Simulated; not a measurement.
CuCl (zinc blende, space group No. 216) is relaxed with HSE06 in a plane-wave PAW code. What lattice parameters of the conventional cell result?

a = 5.448 Å.

Is it a metal or does it have a gap at this level?

A gap of 2.35 eV, direct.

Measured, for comparison: gap (eV) 3.39 [0 K or low temperature; 2 K; as given in arXiv:1206.3780] against 2.35; a (Å) 5.409 [0 K or low temperature; extrapolated to low temperature; as given in arXiv:1206.3780] against 5.448. The calculation is for a static lattice.

Space group F-43m (zinc blende). The HSE06 relaxation kept the symmetry of its start. The run is not spin-polarised. The hybrid was solved on a coarse mesh, the path and, where they were found, the r²SCAN edge points; its band edges are the extreme levels among these.

Potentials: the later of the program's two PAW sets.
